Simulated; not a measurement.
bcc Cs, treated with PBE-D3(BJ) (PAW).

Run with plane-wave cutoff 520 eV, 14×14×14 k mesh, Fermi–Dirac smearing 0.05 eV, scalar-relativistic PAW data made under PBE.

Pressure at four volumes; x = ln(V/110.142 Å³). One pressure is withheld.

```csv
V (Å³/atom),x,P (GPa)
103.533,-0.0619,0.148
110.142,0.0000,0.000
114.547,0.0392,-0.079
116.750,0.0583,?
```

### Question
Pass a parabola P(x) through the three rows shown, estimate the bulk modulus and its pressure derivative near zero pressure, and predict the withheld pressure.

### Answer
Slopes between the rows: (0.000 − (0.148))/(0.0000 − (-0.0619)) = -2.39 and (-0.079 − (0.000))/(0.0392 − (0.0000)) = -2.02 GPa. Their difference over the span 0.1011 is c = 0.37/0.1011 = 3.7 GPa, so P(x) = 0.148 + (-2.39)(x − (-0.0619)) + 3.7 (x − (-0.0619))(x − (0.0000)). At the middle row B = −dP/dx = −[-2.39 + 3.7 × 0.0619] = 2.2 GPa, and B′ = dB/dP = 2c/B = 3.4. At x = 0.0583 the parabola gives -0.113 GPa; the run gives -0.114 GPa. The Birch–Murnaghan fit to the energies at all volumes has B0 = 2.2 GPa and B′ = 3.2.

Measured, for comparison: bulk modulus 2.1 GPa (corrected for temperature and zero-point phonon effects, sources range from 2.1 to 2.3; as tabulated in Levämäki et al. (2014), arXiv:1402.3671). The computed bulk modulus lies inside the range of these sources.

Spin–orbit coupling is not included.
